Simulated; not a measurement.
# PH2+ (singlet): trial inputs and their diagnosis at distance P1–H3 = 1.538 Å

1 input is run for PH2+ (singlet) as typed; the log has to tell whether the result can be used and what must change.

Program: an electronic-structure code, Gaussian basis. Level of theory: the settings change from run to run. These are calculated values, not measurements.

9 further runs of the same task are left out: 9 that didn't finish. Runs told in other sessions of the task aren't counted.

**1. The geometry**

The geometry derives from a PBE0/def2-TZVP stationary point (not a proven minimum). One bond is set to the value named and the two fragments are kept rigid.

3 atoms, charge 1, spin multiplicity 1.

Atoms are counted from 1 here; the program's logs count them from 0.

Bond lengths: P1–H2 1.429 Å, P1–H3 1.538 Å. Angles: H2–P1–H3 91.7°.

**2. Input 1**

The input, in.yaml:

```yaml
crystal:
  periodic: [false, false, false]
  atoms:
    - {symbol: P, position_ang: [0.050000, 1.232255, -0.727942]}
    - {symbol: H, position_ang: [0.000000, 0.932255, -1.027942]}
    - {symbol: H, position_ang: [0.000000, 1.008038, 1.101254]}
basis:
  gaussian: {orbitals: def2-mTZVP, fitting: {mean_field: def2-universal-jkfit}}
total_charge: 1
magnetization: {spin_polarized: false}
correlation: {method: bccd, electrons: all}
```

The run is started by

```bash
dft run in.yaml --threads 1 --pin off --events-out ev --progress --plain --max-ram 2393MiB
```

Log:

```text
Functional definition: HF
  name "HF"
  cite "Fock, Z. Phys. 61, 126 (1930) doi:10.1007/BF01340294"
  parent pbe
  exchange = exact_x
  correlation = 0
164 factors; integrals over basis functions are off by at most 1.1e0 eV
mean field evaluation 1: about -9197.6454 eV, gradient 1.3e1 eV
mean field evaluation 2: about -9198.1997 eV, gradient 3.7e0 eV
mean field evaluation 4: about -9198.2458 eV, gradient 2.3e-1 eV
mean field evaluation 8: about -9198.1998 eV, gradient 3.7e0 eV
mean field evaluation 16: about -9196.2979 eV, gradient 7.4e-2 eV
mean field -9198.24643390 eV, -338.0293216506 hartree, gradient 6.9e-7 eV, S^2 0.000000; 1 other end points of the search recorded, 0 dependent functions left out; unrestricted orbitals would lower it
mean field evaluation 32: about -9199.2191 eV, gradient 3.9e-2 eV
determinant -9198.24643390 eV, -338.0293216506 hartree, with singles and doubles -9202.62106698 eV, -338.1900864511 hartree
determinant -9196.29801688 eV, -337.9577186458 hartree, with singles and doubles -9200.88624946 eV, -338.1263330831 hartree
reference -9198.24643390 eV, -338.0293216506 hartree; 8, 8 occupied and 20, 20 virtual orbitals, 164 factors
second order -3.52283341 eV of doubles, -0.00000000 eV of singles
cycle   1  -4.37589497 eV  change   -3.5e-1 eV  update   1.5e-2
cycle   2  -4.38376174 eV  change   -7.9e-3 eV  update   3.8e-3
cycle   3  -4.38464803 eV  change   -8.9e-4 eV  update   1.2e-3
cycle   4  -4.38504944 eV  change   -4.0e-4 eV  update   5.0e-4
cycle   5  -4.38546185 eV  change   -4.1e-4 eV  update   3.0e-4
cycle   6  -4.38581395 eV  change   -3.5e-4 eV  update   1.6e-4
cycle   7  -4.38590812 eV  change   -9.4e-5 eV  update   6.7e-5
cycle   8  -4.38597216 eV  change   -6.4e-5 eV  update   4.0e-5
cycle   9  -4.38599090 eV  change   -1.9e-5 eV  update   1.8e-5
Total energy: -9202.63242481 eV, -338.1905038434 hartree
```

Wall time 0.3 s (1 thread of Arm Neoverse V2, shared host).

**Diagnosis.** The run converged, which proves nothing about the input. One atom lies on top of another. The shortest distance is 0.43 Å, against 1.43 Å in the geometry of step 1. Its energy belongs to another geometry. To mend it, restore its position.

**3. Summary**

```tsv
input	level	ended	cause	time
1	BCCD on RHF/def2-mTZVP	converged	one atom lies on top of another	0.3 s
```

1 converged. The input that converges on a wrong geometry or spin is the dangerous one: no error points at it, so geometry and ⟨S²⟩ have to be checked.
